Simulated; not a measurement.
# BNH (quartet): one geometry, many settings at distance B1–H3 = 1.206 Å, part 2 of 2

Gaussian basis; the settings change from run to run. Earlier steps stand in the parts before.

## (9) MRCISD+Q(relaxed)(3,8)/6-31G

Input file in.yaml:

```yaml
crystal:
  periodic: [false, false, false]
  atoms:
    - {symbol: B, position_ang: [0.000000, -0.185227, 0.772970]}
    - {symbol: N, position_ang: [0.000000, 0.087426, -0.705019]}
    - {symbol: H, position_ang: [0.000000, 0.771807, 1.506451]}
basis:
  gaussian: {orbitals: 6-31G}
magnetization: {spin_polarized: false, initial_magnetization: 3}
correlation: {method: fic_mrcisd_q_relaxed, electrons: outside_noble_gas, active_space: {window: {electrons: 3, orbitals: 8}, states: [{multiplicity: 4, weights: [1, 1, 1, 1]}]}}
scf: {lower_state_search: off}
```

Started as:

```
> dft run in.yaml --threads 1 --pin off --events-out ev --progress --plain --max-ram 2393MiB
```

Output:

```text
Functional definition: HF
  name "HF"
  cite "Fock, Z. Phys. 61, 126 (1930) doi:10.1007/BF01340294"
  parent pbe
  exchange = exact_x
  correlation = 0
these checks for a lower state are left out or cut short: stability, starts, cluster_reference, orbital_swaps, neighbouring_geometries, increment
464 factors; integrals over basis functions are off by at most 6.4e-8 eV
mean field evaluation 1: about -2162.9960 eV, gradient 1.1e1 eV
mean field evaluation 2: about -2162.9964 eV, gradient 1.1e1 eV
mean field evaluation 4: about -2164.3445 eV, gradient 1.0e0 eV
mean field evaluation 8: about -2164.3817 eV, gradient 1.8e-1 eV
mean field -2164.38378845 eV, -79.5396371534 hartree, gradient 2.5e-6 eV, S^2 3.750000; 0 other end points of the search recorded, 0 dependent functions left out
[... 1 line left out ...]
state -2164.32789512 eV, -79.5375831115 hartree
state -2161.67772249 eV, -79.4401910638 hartree
state -2157.01837810 eV, -79.2689633156 hartree
state -2156.66779914 eV, -79.2560797764 hartree
contracted CI cycle   1: correlation 0.00000000 eV, 0.0000000000 hartree, residual 1.31e1 eV
contracted CI cycle   2: correlation -2.75156404 eV, -0.1011181134 hartree, residual 2.98e0 eV
contracted CI cycle   3: correlation -2.92440418 eV, -0.1074698714 hartree, residual 9.96e-1 eV
contracted CI cycle   4: correlation -2.94445362 eV, -0.1082066748 hartree, residual 3.64e-1 eV
contracted CI cycle   5: correlation -2.94714416 eV, -0.1083055503 hartree, residual 1.40e-1 eV
contracted CI cycle   6: correlation -2.94763004 eV, -0.1083234062 hartree, residual 6.05e-2 eV
contracted CI cycle   7: correlation -2.94772586 eV, -0.1083269273 hartree, residual 2.97e-2 eV
contracted CI cycle   8: correlation -2.94774622 eV, -0.1083276754 hartree, residual 1.27e-2 eV
contracted CI cycle   9: correlation -2.94775016 eV, -0.1083278204 hartree, residual 6.00e-3 eV
contracted CI cycle  10: correlation -2.94775115 eV, -0.1083278566 hartree, residual 3.06e-3 eV
contracted CI cycle  11: correlation -2.94775142 eV, -0.1083278667 hartree, residual 1.69e-3 eV
contracted CI cycle  12: correlation -2.94775150 eV, -0.1083278697 hartree, residual 8.22e-4 eV
state -2164.32789512 eV, -79.5375831115 hartree; corrected -2167.46477363 eV, -79.6528612704 hartree
contracted CI cycle   1: correlation 0.00000000 eV, 0.0000000000 hartree, residual 1.34e1 eV
contracted CI cycle   2: correlation -3.19863460 eV, -0.1175476535 hartree, residual 3.30e0 eV
contracted CI cycle   3: correlation -3.45058533 eV, -0.1268066719 hartree, residual 1.29e0 eV
contracted CI cycle   4: correlation -3.49813445 eV, -0.1285540698 hartree, residual 5.98e-1 eV
contracted CI cycle   5: correlation -3.51547391 eV, -0.1291912833 hartree, residual 5.07e-1 eV
contracted CI cycle   6: correlation -3.52874946 eV, -0.1296791506 hartree, residual 4.70e-1 eV
contracted CI cycle   7: correlation -3.53665079 eV, -0.1299695193 hartree, residual 2.99e-1 eV
contracted CI cycle   8: correlation -3.53943680 eV, -0.1300719032 hartree, residual 1.54e-1 eV
contracted CI cycle   9: correlation -3.54019468 eV, -0.1300997549 hartree, residual 7.93e-2 eV
contracted CI cycle  10: correlation -3.54042612 eV, -0.1301082601 hartree, residual 4.90e-2 eV
contracted CI cycle  11: correlation -3.54050474 eV, -0.1301111492 hartree, residual 3.10e-2 eV
contracted CI cycle  12: correlation -3.54053148 eV, -0.1301121321 hartree, residual 1.65e-2 eV
contracted CI cycle  13: correlation -3.54053908 eV, -0.1301124112 hartree, residual 8.07e-3 eV
contracted CI cycle  14: correlation -3.54054079 eV, -0.1301124741 hartree, residual 3.43e-3 eV
contracted CI cycle  15: correlation -3.54054107 eV, -0.1301124846 hartree, residual 1.42e-3 eV
contracted CI cycle  16: correlation -3.54054112 eV, -0.1301124863 hartree, residual 6.09e-4 eV
state -2161.67772249 eV, -79.4401910638 hartree; corrected -2165.84020641 eV, -79.5931595262 hartree
contracted CI cycle   1: correlation 0.00000000 eV, 0.0000000000 hartree, residual 1.31e1 eV
[... 199 lines left out ...]
contracted CI cycle 103: correlation -3.36836699 eV, -0.1237852039 hartree, residual 5.47e-4 eV
contracted CI cycle 104: correlation -3.36836702 eV, -0.1237852048 hartree, residual 8.79e-4 eV
contracted CI cycle 105: correlation -3.36836701 eV, -0.1237852045 hartree, residual 5.96e-4 eV
contracted CI cycle 106: correlation -3.36836702 eV, -0.1237852047 hartree, residual 5.51e-4 eV
contracted CI cycle 107: correlation -3.36836717 eV, -0.1237852103 hartree, residual 4.37e-3 eV
contracted CI cycle 108: correlation -3.36836698 eV, -0.1237852034 hartree, residual 8.31e-4 eV
contracted CI cycle 109: correlation -3.36836700 eV, -0.1237852041 hartree, residual 3.64e-4 eV
contracted CI cycle 110: correlation -3.36836701 eV, -0.1237852043 hartree, residual 3.43e-4 eV
contracted CI cycle 111: correlation -3.36836701 eV, -0.1237852045 hartree, residual 3.31e-4 eV
contracted CI cycle 112: correlation -3.36836700 eV, -0.1237852043 hartree, residual 5.37e-4 eV
contracted CI cycle 113: correlation -3.36836709 eV, -0.1237852075 hartree, residual 4.37e-3 eV
contracted CI cycle 114: correlation -3.36836699 eV, -0.1237852037 hartree, residual 7.53e-4 eV
contracted CI cycle 115: correlation -3.36836700 eV, -0.1237852041 hartree, residual 2.47e-4 eV
contracted CI cycle 116: correlation -3.36836700 eV, -0.1237852042 hartree, residual 2.03e-4 eV
contracted CI cycle 117: correlation -3.36836701 eV, -0.1237852044 hartree, residual 2.60e-4 eV
contracted CI cycle 118: correlation -3.36836699 eV, -0.1237852036 hartree, residual 1.39e-3 eV
contracted CI cycle 119: correlation -3.36836699 eV, -0.1237852038 hartree, residual 5.82e-4 eV
contracted CI cycle 120: correlation -3.36836699 eV, -0.1237852037 hartree, residual 1.06e-3 eV
contracted CI cycle 121: correlation -3.36836700 eV, -0.1237852041 hartree, residual 1.89e-4 eV
contracted CI cycle 122: correlation -3.36836700 eV, -0.1237852042 hartree, residual 1.54e-4 eV
contracted CI cycle 123: correlation -3.36836701 eV, -0.1237852043 hartree, residual 2.52e-4 eV
contracted CI cycle 124: correlation -3.36836699 eV, -0.1237852037 hartree, residual 1.08e-3 eV
contracted CI cycle 125: correlation -3.36836700 eV, -0.1237852041 hartree, residual 2.26e-4 eV
contracted CI cycle 126: correlation -3.36836700 eV, -0.1237852042 hartree, residual 3.39e-4 eV
contracted CI cycle 127: correlation -3.36836700 eV, -0.1237852041 hartree, residual 1.40e-3 eV
contracted CI cycle 128: correlation -3.36836700 eV, -0.1237852042 hartree, residual 1.22e-4 eV
contracted CI cycle 129: correlation -3.36836700 eV, -0.1237852042 hartree, residual 2.91e-4 eV
contracted CI cycle 130: correlation -3.36836700 eV, -0.1237852040 hartree, residual 3.71e-4 eV
contracted CI cycle 131: correlation -3.36836700 eV, -0.1237852041 hartree, residual 1.07e-4 eV
contracted CI cycle 132: correlation -3.36836700 eV, -0.1237852041 hartree, residual 8.21e-5 eV
contracted CI cycle 133: correlation -3.36836700 eV, -0.1237852041 hartree, residual 6.78e-5 eV
contracted CI cycle 134: correlation -3.36836700 eV, -0.1237852041 hartree, residual 9.24e-5 eV
contracted CI cycle 135: correlation -3.36836700 eV, -0.1237852042 hartree, residual 5.16e-4 eV
contracted CI cycle 136: correlation -3.36836700 eV, -0.1237852041 hartree, residual 1.64e-4 eV
contracted CI cycle 137: correlation -3.36836700 eV, -0.1237852041 hartree, residual 5.72e-5 eV
contracted CI cycle 138: correlation -3.36836700 eV, -0.1237852041 hartree, residual 4.35e-5 eV
contracted CI cycle 139: correlation -3.36836700 eV, -0.1237852041 hartree, residual 5.24e-5 eV
contracted CI cycle 140: correlation -3.36836700 eV, -0.1237852041 hartree, residual 3.38e-4 eV
contracted CI cycle 141: correlation -3.36836700 eV, -0.1237852041 hartree, residual 9.55e-5 eV
contracted CI cycle 142: correlation -3.36836700 eV, -0.1237852041 hartree, residual 9.49e-5 eV
contracted CI cycle 143: correlation -3.36836700 eV, -0.1237852041 hartree, residual 3.91e-5 eV
contracted CI cycle 144: correlation -3.36836700 eV, -0.1237852041 hartree, residual 2.84e-5 eV
contracted CI cycle 145: correlation -3.36836700 eV, -0.1237852041 hartree, residual 3.48e-5 eV
contracted CI cycle 146: correlation -3.36836700 eV, -0.1237852041 hartree, residual 1.71e-4 eV
contracted CI cycle 147: correlation -3.36836700 eV, -0.1237852041 hartree, residual 6.35e-5 eV
contracted CI cycle 148: correlation -3.36836700 eV, -0.1237852041 hartree, residual 8.20e-5 eV
contracted CI cycle 149: correlation -3.36836700 eV, -0.1237852041 hartree, residual 1.30e-4 eV
contracted CI cycle 150: correlation -3.36836700 eV, -0.1237852041 hartree, residual 1.79e-5 eV
state -2156.66779914 eV, -79.2560797764 hartree; corrected -2160.65288686 eV, -79.4025290488 hartree
Total energy: -2163.90574094 eV, -79.5220692314 hartree
Checks for a lower state left out: stability, starts, cluster_reference, orbital_swaps, neighbouring_geometries, increment
```

Wall time 15 s (1 thread of Arm Neoverse V1, shared host).

From the report: 28 determinants; active occupations (of the averaged states) 0.76, 0.75, 0.73, 0.73, 0.02, 0.00, 0.00, 0.00.

## (10) BCCD on UHF/6-31G

Input file in.yaml:

```yaml
crystal:
  periodic: [false, false, false]
  atoms:
    - {symbol: B, position_ang: [0.000000, -0.185227, 0.772970]}
    - {symbol: N, position_ang: [0.000000, 0.087426, -0.705019]}
    - {symbol: H, position_ang: [0.000000, 0.771807, 1.506451]}
basis:
  gaussian: {orbitals: 6-31G}
magnetization: {spin_polarized: true, initial_magnetization: 3}
correlation: {method: bccd, electrons: outside_noble_gas, diis_vectors: 2}
scf: {omitted_lower_state_checks: [cluster_reference]}
```

The command is unchanged.

Output:

```text
Functional definition: HF
  name "HF"
  cite "Fock, Z. Phys. 61, 126 (1930) doi:10.1007/BF01340294"
  parent pbe
  exchange = exact_x
  correlation = 0
these checks for a lower state are left out or cut short: cluster_reference
290 factors; integrals over basis functions are off by at most 2.7e-4 eV
mean field evaluation 1: about -2163.2328 eV, gradient 8.9e0 eV
mean field evaluation 2: about -2163.2344 eV, gradient 8.9e0 eV
mean field evaluation 4: about -2164.3799 eV, gradient 1.3e0 eV
mean field evaluation 8: about -2164.4707 eV, gradient 1.6e-1 eV
mean field evaluation 16: about -2163.5541 eV, gradient 3.6e0 eV
mean field -2164.47177952 eV, -79.5428707657 hartree, gradient 1.2e-6 eV, S^2 3.757186; 2 other end points of the search recorded, 0 dependent functions left out
2 core orbitals not correlated: weight in the atoms' cores, before any rotation towards them, 1.000 or more for the frozen orbitals, at most 0.000 for the correlated occupied ones
reference -2164.47177952 eV, -79.5428707657 hartree; 6, 3 occupied and 12, 15 virtual orbitals, 290 factors
second order -2.31047578 eV of doubles, -0.00000000 eV of singles
cycle   1  -2.69441354 eV  change   -3.8e-1 eV  update   5.6e-2
cycle   2  -2.86974225 eV  change   -1.8e-1 eV  update   2.5e-2
cycle   3  -2.90214566 eV  change   -3.2e-2 eV  update   1.2e-2
cycle   4  -2.90116142 eV  change    9.8e-4 eV  update   5.7e-3
cycle   5  -2.89980862 eV  change    1.4e-3 eV  update   3.7e-3
cycle   6  -2.89880462 eV  change    1.0e-3 eV  update   2.3e-3
cycle   7  -2.89711938 eV  change    1.7e-3 eV  update   1.8e-3
cycle   8  -2.89697933 eV  change    1.4e-4 eV  update   1.2e-3
cycle   9  -2.89675288 eV  change    2.3e-4 eV  update   7.6e-4
cycle  10  -2.89691987 eV  change   -1.7e-4 eV  update   4.7e-4
cycle  11  -2.89683319 eV  change    8.7e-5 eV  update   2.7e-4
cycle  12  -2.89687081 eV  change   -3.8e-5 eV  update   1.8e-4
cycle  13  -2.89683473 eV  change    3.6e-5 eV  update   1.3e-4
cycle  14  -2.89685225 eV  change   -1.8e-5 eV  update   9.1e-5
cycle  15  -2.89683360 eV  change    1.9e-5 eV  update   7.4e-5
cycle  16  -2.89683900 eV  change   -5.4e-6 eV  update   6.1e-5
cycle  17  -2.89682779 eV  change    1.1e-5 eV  update   4.4e-5
cycle  18  -2.89683565 eV  change   -7.9e-6 eV  update   3.3e-5
cycle  19  -2.89683171 eV  change    3.9e-6 eV  update   2.0e-5
cycle  20  -2.89683852 eV  change   -6.8e-6 eV  update   1.4e-5
cycle  21  -2.89683855 eV  change   -2.1e-8 eV  update   9.0e-6
Total energy: -2167.36861806 eV, -79.6493276187 hartree
Checks for a lower state left out: cluster_reference
```

Wall time 0.45 s (1 thread of Arm Neoverse V1, shared host).

From the report: ⟨S²⟩ of the determinant 3.757 (pure quartet: 3.75); correlation -2.8968 eV; largest double amplitude 0.03.

## (11) All runs side by side

Where basis and cores are those of an earlier FCI/6-31G run (-2167.4535 eV), and the state is the same kind, the miss against it is given.

| level | correlated | functions | energy (eV) | from FCI (meV) | time |
| --- | --- | --- | --- | --- | --- |
| MP2 on UHF/aug-cc-pVDZ | outside noble gas | 55 | -2169.8622 |  | 0.88 s |
| CASSCF(9,8)/cc-pVDZ (mean of several states) |  | 33 | -2165.8565 |  | 4.8 s |
| MP2 on UHF/def2-mTZVP | all | 41 | -2170.9592 |  | 0.61 s |
| CCSD(T) on ROHF/6-31G | valence | 20 | -2167.4324 | 21.0 | 0.76 s |
| MRCISD+Q(relaxed)(9,6)/6-31G | outside noble gas | 20 | -2167.4355 | 18.0 | 0.68 s |
| HF/6-31G* |  | 32 | -2165.2827 |  | 0.25 s |
| CCSDT(Q)/B on UHF/6-31G* | outside noble gas | 32 | -2170.1560 |  | 12 s |
| MRCISD+Q(relaxed)(3,8)/6-31G (mean of several states) | outside noble gas | 20 | -2163.9057 |  | 15 s |
| BCCD on UHF/6-31G | outside noble gas | 20 | -2167.3686 | 84.9 | 0.45 s |

## (12) Summary of results

What follows sums up all 2 parts.

```
quantity                                                        value
    runs                                                            9
quickest                                            HF/6-31G*, 0.25 s
 slowest  MRCISD+Q(relaxed)(3,8)/6-31G (mean of several states), 15 s
```

What this shows: Total energies in different bases, with other cores or another treatment of relativity can't be set against each other. MRCISD+Q(relaxed)(3,8)/6-31G (mean of several states) took 58 times as long as HF/6-31G*; the jobs differ in more than the method. Among the correlated runs with a miss given, it spans +18 to +85 meV.
